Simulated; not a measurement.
**C4H5NO: single points with varied inputs**

How do the results and run time of C4H5NO respond when the settings are drawn wide?

Program: an electronic-structure code, Gaussian basis. Level of theory: the settings change from run to run. These are calculated values, not measurements.

## 1. The geometry

The geometry comes from an earlier relaxation with PBE0-D4 in a triple-zeta def2 set; it is a stationary point, not always the lowest conformer.

SMILES `Cc1ccno1`, 11 atoms, charge 0, spin multiplicity 1.

Atoms are counted from 1 here; the program's logs count them from 0.

Bond lengths: C1–C2 1.478 Å, C1–H7 1.089 Å, C1–H8 1.093 Å, C1–H9 1.093 Å, C2–C3 1.357 Å, C2–O6 1.338 Å, C3–C4 1.414 Å, C3–H10 1.077 Å, C4–N5 1.301 Å, C4–H11 1.081 Å, N5–O6 1.376 Å. Angles: C2–C1–H7 110.1°, C2–C1–H8 110.8°, C2–C1–H9 110.8°, H7–C1–H8 108.7°, H7–C1–H9 108.7°, H8–C1–H9 107.7°, C1–C2–C3 133.7°, C1–C2–O6 117.0°, C3–C2–O6 109.3°, C2–C3–C4 103.4°, C2–C3–H10 127.9°, C4–C3–H10 128.7°, C3–C4–N5 112.1°, C3–C4–H11 129.0°, N5–C4–H11 119.0°, C4–N5–O6 105.4°, C2–O6–N5 109.8°.

## 2. HSE06/6-31G

Options: the search for lower states set to light.

in.yaml

```yaml
crystal:
  periodic: [false, false, false]
  atoms:
    - {symbol: C, position_ang: [-0.383273, -0.321578, 1.643296]}
    - {symbol: C, position_ang: [-0.156880, 0.041812, 0.229044]}
    - {symbol: C, position_ang: [0.745412, -0.347979, -0.705972]}
    - {symbol: C, position_ang: [0.380711, 0.403424, -1.847068]}
    - {symbol: N, position_ang: [-0.644138, 1.172401, -1.618806]}
    - {symbol: O, position_ang: [-0.986532, 0.945427, -0.305917]}
    - {symbol: H, position_ang: [0.350258, -1.060797, 1.962017]}
    - {symbol: H, position_ang: [-1.383588, -0.738809, 1.781176]}
    - {symbol: H, position_ang: [-0.298261, 0.556593, 2.287741]}
    - {symbol: H, position_ang: [1.545196, -1.060463, -0.596200]}
    - {symbol: H, position_ang: [0.831094, 0.409969, -2.829312]}
basis:
  gaussian: {orbitals: 6-31G}
hamiltonian: {xc: {name: HSE06}}
scf: {lower_state_search: light}
```

Command:

```console
$ dft run in.yaml --threads 4 --pin off --events-out ev --progress --plain --max-ram 10444MiB
```

What it wrote:

```text
Functional definition: HSE06
  name "HSE06"
  cite "Heyd, Scuseria & Ernzerhof, J. Chem. Phys. 118, 8207 (2003) doi:10.1063/1.1564060"
  cite "Krukau, Vydrov, Izmaylov & Scuseria, J. Chem. Phys. 125, 224106 (2006) doi:10.1063/1.2404663"
  cite "Heyd & Scuseria, J. Chem. Phys. 120, 7274 (2004) doi:10.1063/1.1668634"
  cite "Ernzerhof & Perdew, J. Chem. Phys. 109, 3313 (1998) doi:10.1063/1.476928"
  cite "Perdew, Burke & Ernzerhof, Phys. Rev. Lett. 77, 3865 (1996) doi:10.1103/PhysRevLett.77.3865"
  parent pbe
  parameter a = 0.25
  parameter omega = 0.11/bohr
  # The whole range is PBE's own exchange, as in plane waves. The composition of these papers is wPBEh.
  exchange = pbe_x - a*pbe_x_sr(omega) + a*exact_x_sr(omega)
  correlation = pbe_c
878 factors; integrals over basis functions are off by at most 2.0e-4 eV
112 factors; integrals over basis functions are off by at most 2.3e-7 eV
mean field evaluation 1: about -7748.4734 eV, gradient 4.2e1 eV
mean field evaluation 2: about -7748.4514 eV, gradient 4.1e1 eV
mean field evaluation 4: about -7752.7163 eV, gradient 2.6e0 eV
mean field evaluation 8: about -7753.0041 eV, gradient 2.4e-1 eV
mean field evaluation 16: about -7753.0042 eV, gradient 1.2e-4 eV
mean field -7753.00423534 eV, -284.9176504736 hartree, gradient 1.6e-5 eV, S^2 0.000000; 0 other end points of the search recorded, 0 dependent functions left out
reference -7753.00425621 eV, -284.9176512408 hartree; 22, 22 occupied and 42, 42 virtual orbitals, 878 factors
Total energy: -7753.00425621 eV, -284.9176512408 hartree
```

It took 1 s on 4 threads of Intel Xeon Platinum 8488C, shared host.

## 3. PBEsol/def2-TZVPD

Options: charge +1, multiplicity 2, restricted open-shell orbitals, atoms shaken by 0.03 Å, density fitting with def2-universal-jkfit, D4 dispersion, relativity set to scalar, high accuracy, the search for lower states set to off.

in.yaml

```yaml
crystal:
  periodic: [false, false, false]
  atoms:
    - {symbol: C, position_ang: [-0.373189, -0.309799, 1.685883]}
    - {symbol: C, position_ang: [-0.096850, 0.082640, 0.225615]}
    - {symbol: C, position_ang: [0.742755, -0.344214, -0.682737]}
    - {symbol: C, position_ang: [0.456162, 0.429257, -1.834706]}
    - {symbol: N, position_ang: [-0.595799, 1.230238, -1.654179]}
    - {symbol: O, position_ang: [-1.017490, 1.005322, -0.312137]}
    - {symbol: H, position_ang: [0.412405, -1.082318, 1.936118]}
    - {symbol: H, position_ang: [-1.399410, -0.790305, 1.791359]}
    - {symbol: H, position_ang: [-0.300929, 0.584318, 2.297227]}
    - {symbol: H, position_ang: [1.493056, -1.020441, -0.591033]}
    - {symbol: H, position_ang: [0.812738, 0.411292, -2.820659]}
basis:
  gaussian: {orbitals: def2-TZVPD, fitting: {mean_field: def2-universal-jkfit}}
total_charge: 1
magnetization: {spin_polarized: false, initial_magnetization: 1}
hamiltonian: {xc: {name: PBEsol}, dispersion: d4, pseudopotentials: {relativity: scalar}}
accuracy: high
scf: {lower_state_search: off}
```

The command is unchanged.

What it wrote, cut to the lines that bear on the results:

```text
Functional definition: PBEsol
  name "PBEsol"
  cite "Perdew et al., Phys. Rev. Lett. 100, 136406 (2008) doi:10.1103/PhysRevLett.100.136406"
  cite "Perdew, Burke & Ernzerhof, Phys. Rev. Lett. 77, 3865 (1996) doi:10.1103/PhysRevLett.77.3865"
  parent pbesol
[...]
544 factors; integrals over basis functions are off by at most 8.8e-1 eV
[...]
mean field -7722.12112419 eV, -283.7827170721 hartree, gradient 4.3e-8 eV, S^2 0.750000; 0 other end points of the search recorded, 0 dependent functions left out
reference -7722.12112919 eV, -283.7827172559 hartree; 22, 21 occupied and 248, 249 virtual orbitals, 544 factors
Total energy: -7722.18557586 eV, -283.7850856275 hartree
Relativity: scalar
Checks for a lower state left out: stability, starts, cluster_reference, orbital_swaps, neighbouring_geometries, increment
```

Wall time 5.5 s (4 threads of Intel Xeon Platinum 8488C, shared host); peak memory 0.43 GiB.

## 4. wB97X/aug-pcseg-2

in.yaml

```yaml
crystal:
  periodic: [false, false, false]
  atoms:
    - {symbol: C, position_ang: [-0.383273, -0.321578, 1.643296]}
    - {symbol: C, position_ang: [-0.156880, 0.041812, 0.229044]}
    - {symbol: C, position_ang: [0.745412, -0.347979, -0.705972]}
    - {symbol: C, position_ang: [0.380711, 0.403424, -1.847068]}
    - {symbol: N, position_ang: [-0.644138, 1.172401, -1.618806]}
    - {symbol: O, position_ang: [-0.986532, 0.945427, -0.305917]}
    - {symbol: H, position_ang: [0.350258, -1.060797, 1.962017]}
    - {symbol: H, position_ang: [-1.383588, -0.738809, 1.781176]}
    - {symbol: H, position_ang: [-0.298261, 0.556593, 2.287741]}
    - {symbol: H, position_ang: [1.545196, -1.060463, -0.596200]}
    - {symbol: H, position_ang: [0.831094, 0.409969, -2.829312]}
basis:
  gaussian: {orbitals: aug-pcseg-2}
hamiltonian: {xc: {name: wB97X}}
output: {forces: true}
```

Same command.

What it wrote, cut to the lines that bear on the results:

```text
Functional definition: wB97X
  name "wB97X"
  cite "Chai & Head-Gordon, J. Chem. Phys. 128, 084106 (2008) doi:10.1063/1.2834918"
  cite "Becke, J. Chem. Phys. 107, 8554 (1997) doi:10.1063/1.475007"
[...]
  # The coefficients of nought are those of the uniform gas.
[...]
      + exact_x_lr(omega)
[...]
      + integral(e_c_pw_opposite_spin*poly(b97_u_opposite, 1, cos1, cos2, cos3, cos4))
1492 factors; their error is unknown
706 factors; integrals over basis functions are off by at most 3.7e-5 eV
[...]
mean field -7765.88817886 eV, -285.3911266650 hartree, gradient 5.6e-5 eV, S^2 0.000000; 0 other end points of the search recorded, 0 dependent functions left out
[...]
reference -7765.88812567 eV, -285.3911247104 hartree; 22, 22 occupied and 369, 369 virtual orbitals, 1492 factors
Total energy: -7765.88812567 eV, -285.3911247104 hartree
[...]
Atom 1 at    -0.156880     0.041812     0.229044 Å, force     0.122293     0.010476    -0.290904 eV/Å
Atom 2 at     0.745412    -0.347979    -0.705972 Å, force    -0.054194    -0.033855     0.200902 eV/Å
Atom 3 at     0.380711     0.403424    -1.847068 Å, force    -0.070920     0.120225    -0.154319 eV/Å
Atom 4 at    -0.644138     1.172401    -1.618806 Å, force     0.108598    -0.097163     0.007392 eV/Å
Atom 5 at    -0.986532     0.945427    -0.305917 Å, force    -0.004009    -0.001617     0.020496 eV/Å
Atom 6 at     0.350258    -1.060797     1.962017 Å, force    -0.044523     0.046053    -0.022144 eV/Å
Atom 7 at    -1.383588    -0.738809     1.781176 Å, force     0.087033     0.032916    -0.025651 eV/Å
Atom 8 at    -0.298261     0.556593     2.287741 Å, force     0.000482    -0.070372    -0.065872 eV/Å
Atom 9 at     1.545196    -1.060463    -0.596200 Å, force    -0.041588     0.035304    -0.001488 eV/Å
Atom 10 at     0.831094     0.409969    -2.829312 Å, force    -0.034148     0.007495     0.057467 eV/Å
Dipole moment:     0.384625    -0.456767     0.344442 e Å
```

Wall time 24 s (4 threads of Intel Xeon Platinum 8488C, shared host); peak memory 2 GiB.

Largest force 0.316 eV/Å, dipole 3.31 D.

## 5. r2SCAN50/x2c-TZVPPall

This run has unrestricted orbitals, coordinates scaled by 0.92, finite nuclei, D4 dispersion, the search for lower states set to light.

in.yaml

```yaml
crystal:
  periodic: [false, false, false]
  atoms:
    - {symbol: C, position_ang: [-0.352611, -0.295852, 1.511832]}
    - {symbol: C, position_ang: [-0.144330, 0.038467, 0.210721]}
    - {symbol: C, position_ang: [0.685779, -0.320141, -0.649494]}
    - {symbol: C, position_ang: [0.350254, 0.371150, -1.699303]}
    - {symbol: N, position_ang: [-0.592607, 1.078609, -1.489301]}
    - {symbol: O, position_ang: [-0.907610, 0.869793, -0.281443]}
    - {symbol: H, position_ang: [0.322238, -0.975933, 1.805056]}
    - {symbol: H, position_ang: [-1.272901, -0.679705, 1.638682]}
    - {symbol: H, position_ang: [-0.274400, 0.512066, 2.104722]}
    - {symbol: H, position_ang: [1.421580, -0.975626, -0.548504]}
    - {symbol: H, position_ang: [0.764606, 0.377171, -2.602967]}
basis:
  gaussian: {orbitals: x2c-TZVPPall, nuclear_model: gaussian}
magnetization: {spin_polarized: true, initial_magnetization: 0}
hamiltonian: {xc: {name: r2SCAN50}, dispersion: d4}
scf: {lower_state_search: light}
output: {forces: true}
```

Same command.

What it wrote, cut to the lines that bear on the results:

```text
Functional definition: r2SCAN50
  name "r2SCAN50"
  cite "Bursch, Neugebauer, Ehlert & Grimme, J. Chem. Phys. 156, 134105 (2022) doi:10.1063/5.0086040"
  cite "Furness, Kaplan, Ning, Perdew & Sun, J. Phys. Chem. Lett. 11, 8208 (2020) doi:10.1021/acs.jpclett.0c02405"
  cite "Furness, Kaplan, Ning, Perdew & Sun, J. Phys. Chem. Lett. 11, 9248 (2020) doi:10.1021/acs.jpclett.0c03077"
  parent r2scan
[...]
1525 factors; their error is unknown
[...]
mean field -7763.05914662 eV, -285.2871616477 hartree, gradient 6.9e-5 eV, S^2 0.000000; 0 other end points of the search recorded, 0 dependent functions left out
[...]
reference -7763.05915363 eV, -285.2871619056 hartree; 22, 22 occupied and 234, 234 virtual orbitals, 1525 factors
Total energy: -7763.12949673 eV, -285.2897469667 hartree
Relativity: scalar
Atom 0 at    -0.352611    -0.295852     1.511832 Å, force    -0.068282    -0.549668     1.551620 eV/Å
Atom 1 at    -0.144330     0.038467     0.210721 Å, force    -0.613140    -0.794597     3.342382 eV/Å
Atom 2 at     0.685779    -0.320141    -0.649494 Å, force     4.263224    -3.364685    -0.524120 eV/Å
Atom 3 at     0.350254     0.371150    -1.699303 Å, force     3.567259    -1.315757    -4.271294 eV/Å
Atom 4 at    -0.592607     1.078609    -1.489301 Å, force    -5.342647     5.636839    -2.983187 eV/Å
Atom 5 at    -0.907610     0.869793    -0.281443 Å, force    -5.548002     3.882314     1.957211 eV/Å
Atom 6 at     0.322238    -0.975933     1.805056 Å, force     2.283174    -2.380370     1.195698 eV/Å
Atom 7 at    -1.272901    -0.679705     1.638682 Å, force    -3.160448    -1.330303     0.561743 eV/Å
Atom 8 at    -0.274400     0.512066     2.104722 Å, force     0.234953     2.722340     2.146748 eV/Å
Atom 9 at     1.421580    -0.975626    -0.548504 Å, force     2.765319    -2.464188     0.381012 eV/Å
Atom 10 at     0.764606     0.377171    -2.602967 Å, force     1.618590    -0.041925    -3.357813 eV/Å
Dipole moment:     0.324732    -0.411693     0.357420 e Å
```

Run time: 10 s. Hardware: 4 threads of Intel Xeon Platinum 8488C, shared host; peak memory 0.95 GiB.

Largest force 8.320 eV/Å, dipole 3.05 D, ⟨S²⟩ 0.000.

## 6. wB97/def2-TZVP

Options: the search for lower states set to off.

in.yaml

```yaml
crystal:
  periodic: [false, false, false]
  atoms:
    - {symbol: C, position_ang: [-0.383273, -0.321578, 1.643296]}
    - {symbol: C, position_ang: [-0.156880, 0.041812, 0.229044]}
    - {symbol: C, position_ang: [0.745412, -0.347979, -0.705972]}
    - {symbol: C, position_ang: [0.380711, 0.403424, -1.847068]}
    - {symbol: N, position_ang: [-0.644138, 1.172401, -1.618806]}
    - {symbol: O, position_ang: [-0.986532, 0.945427, -0.305917]}
    - {symbol: H, position_ang: [0.350258, -1.060797, 1.962017]}
    - {symbol: H, position_ang: [-1.383588, -0.738809, 1.781176]}
    - {symbol: H, position_ang: [-0.298261, 0.556593, 2.287741]}
    - {symbol: H, position_ang: [1.545196, -1.060463, -0.596200]}
    - {symbol: H, position_ang: [0.831094, 0.409969, -2.829312]}
basis:
  gaussian: {orbitals: def2-TZVP}
hamiltonian: {xc: {name: wB97}}
scf: {lower_state_search: off}
```

The command is unchanged.

What it wrote, cut to the lines that bear on the results:

```text
Functional definition: wB97
  name "wB97"
  cite "Chai & Head-Gordon, J. Chem. Phys. 128, 084106 (2008) doi:10.1063/1.2834918"
  cite "Becke, J. Chem. Phys. 107, 8554 (1997) doi:10.1063/1.475007"
[...]
  # The coefficients of nought are those of the uniform gas.
[...]
      + integral(e_c_pw_opposite_spin*poly(b97_u_opposite, 1, cos1, cos2, cos3, cos4))
[...]
1246 factors; their error is unknown
382 factors; integrals over basis functions are off by at most 1.4e-5 eV
[...]
mean field -7766.54735264 eV, -285.4153508548 hartree, gradient 4.4e-6 eV, S^2 0.000000; 0 other end points of the search recorded, 0 dependent functions left out
reference -7766.54734278 eV, -285.4153504923 hartree; 22, 22 occupied and 194, 194 virtual orbitals, 1246 factors
Total energy: -7766.54734278 eV, -285.4153504923 hartree
Checks for a lower state left out: stability, starts, cluster_reference, orbital_swaps, neighbouring_geometries, increment
```

It took 2.8 s on 4 threads of Intel Xeon Platinum 8488C, shared host; peak memory 0.36 GiB.

## 7. PBE0-DH/aug-cc-pVTZ

This run has unrestricted orbitals, atoms shaken by 0.08 Å, density fitting with cc-pVTZ-jkfit.

in.yaml

```yaml
crystal:
  periodic: [false, false, false]
  atoms:
    - {symbol: C, position_ang: [-0.285091, -0.471623, 1.620456]}
    - {symbol: C, position_ang: [-0.191946, 0.016894, 0.219543]}
    - {symbol: C, position_ang: [0.726743, -0.357590, -0.762412]}
    - {symbol: C, position_ang: [0.372834, 0.398769, -1.900800]}
    - {symbol: N, position_ang: [-0.565629, 1.099836, -1.588782]}
    - {symbol: O, position_ang: [-1.019944, 1.015552, -0.202296]}
    - {symbol: H, position_ang: [0.362223, -1.214054, 1.965281]}
    - {symbol: H, position_ang: [-1.355696, -0.752751, 1.828953]}
    - {symbol: H, position_ang: [-0.342070, 0.468297, 2.360747]}
    - {symbol: H, position_ang: [1.523650, -1.037172, -0.545855]}
    - {symbol: H, position_ang: [0.827212, 0.486483, -2.882123]}
basis:
  gaussian: {orbitals: aug-cc-pVTZ, fitting: {mean_field: cc-pVTZ-jkfit}}
magnetization: {spin_polarized: true, initial_magnetization: 0}
hamiltonian: {xc: {name: PBE0-DH}}
output: {forces: true}
```

Same command.

What it wrote, cut to the lines that bear on the results:

```text
Functional definition: PBE0-DH
  name "PBE0-DH"
  cite "Brémond & Adamo, J. Chem. Phys. 135, 024106 (2011) doi:10.1063/1.3604569"
  cite "Perdew, Burke & Ernzerhof, Phys. Rev. Lett. 77, 3865 (1996) doi:10.1103/PhysRevLett.77.3865"
[...]
624 factors; integrals over basis functions are off by at most 7.0e-1 eV
[...]
mean field -7753.01631330 eV, -284.9180943306 hartree, gradient 8.4e-6 eV, S^2 0.000000; 0 other end points of the search recorded, 0 dependent functions left out
6 core orbitals not correlated: weight in the atoms' cores, before any rotation towards them, 1.000 or more for the frozen orbitals, at most 0.000 for the correlated occupied ones
reference -7753.01634432 eV, -284.9180954706 hartree; 16, 16 occupied and 369, 369 virtual orbitals, 624 factors
second order -37.12802209 eV of doubles, -0.00000000 eV of singles
[...]
Atom 1 at    -0.191946     0.016894     0.219543 Å, force     1.743968    -0.430765    -0.095743 eV/Å
Atom 2 at     0.726743    -0.357590    -0.762412 Å, force    -0.919006    -0.343712     2.456123 eV/Å
Atom 3 at     0.372834     0.398769    -1.900800 Å, force     3.504883    -2.993124     0.988247 eV/Å
Atom 4 at    -0.565629     1.099836    -1.588782 Å, force    -6.768614     6.482753     0.015270 eV/Å
Atom 5 at    -1.019944     1.015552    -0.202296 Å, force     3.226709    -2.969839    -2.728528 eV/Å
Atom 6 at     0.362223    -1.214054     1.965281 Å, force     1.119032    -0.893415     0.139145 eV/Å
Atom 7 at    -1.355696    -0.752751     1.828953 Å, force     0.986611    -0.462350    -0.519809 eV/Å
Atom 8 at    -0.342070     0.468297     2.360747 Å, force     0.972469    -1.901233    -1.566856 eV/Å
Atom 9 at     1.523650    -1.037172    -0.545855 Å, force     0.144389    -0.252176    -0.296582 eV/Å
Atom 10 at     0.827212     0.486483    -2.882123 Å, force    -0.291351    -0.153311     0.206413 eV/Å
Dipole moment:     0.389618    -0.439463     0.261014 e Å
```

Run time: 34 s. Hardware: 4 threads of Intel Xeon Platinum 8488C, shared host; peak memory 1.7 GiB.

Largest force 9.372 eV/Å, dipole 3.09 D, ⟨S²⟩ 0.000.

## 8. RPA/STO-3G

Options: relativity set to scalar, correlated electrons set to outside_noble_gas.

in.yaml

```yaml
crystal:
  periodic: [false, false, false]
  atoms:
    - {symbol: C, position_ang: [-0.383273, -0.321578, 1.643296]}
    - {symbol: C, position_ang: [-0.156880, 0.041812, 0.229044]}
    - {symbol: C, position_ang: [0.745412, -0.347979, -0.705972]}
    - {symbol: C, position_ang: [0.380711, 0.403424, -1.847068]}
    - {symbol: N, position_ang: [-0.644138, 1.172401, -1.618806]}
    - {symbol: O, position_ang: [-0.986532, 0.945427, -0.305917]}
    - {symbol: H, position_ang: [0.350258, -1.060797, 1.962017]}
    - {symbol: H, position_ang: [-1.383588, -0.738809, 1.781176]}
    - {symbol: H, position_ang: [-0.298261, 0.556593, 2.287741]}
    - {symbol: H, position_ang: [1.545196, -1.060463, -0.596200]}
    - {symbol: H, position_ang: [0.831094, 0.409969, -2.829312]}
basis:
  gaussian: {orbitals: STO-3G}
hamiltonian: {xc: {name: HF}, pseudopotentials: {relativity: scalar}}
correlation: {method: rpa, electrons: outside_noble_gas}
```

Same command.

What it wrote:

```text
Functional definition: HF
  name "HF"
  cite "Fock, Z. Phys. 61, 126 (1930) doi:10.1007/BF01340294"
  parent pbe
  exchange = exact_x
  correlation = 0
501 factors; integrals over basis functions are off by at most 3.5e-5 eV
mean field evaluation 1: about -7621.9869 eV, gradient 2.3e1 eV
mean field evaluation 2: about -7622.3195 eV, gradient 2.3e1 eV
mean field evaluation 4: about -7624.1534 eV, gradient 2.1e0 eV
mean field evaluation 8: about -7624.1820 eV, gradient 4.3e-2 eV
mean field -7624.18064063 eV, -280.1834706880 hartree, gradient 2.2e-6 eV, S^2 0.000000; 0 other end points of the search recorded, 0 dependent functions left out; unrestricted orbitals would lower it
mean field evaluation 16: about -7624.2804 eV, gradient 6.1e-1 eV
6 core orbitals not correlated: weight in the atoms' cores, before any rotation towards them, 1.000 or more for the frozen orbitals, at most 0.000 for the correlated occupied ones
reference -7624.18064063 eV, -280.1834706880 hartree; 16, 16 occupied and 13, 13 virtual orbitals, 501 factors
Total energy: -7634.54690536 eV, -280.5644238902 hartree
Relativity: scalar
```

Wall time 0.2 s (4 threads of Intel Xeon Platinum 8488C, shared host).

(Continued in part 2 of 2.)
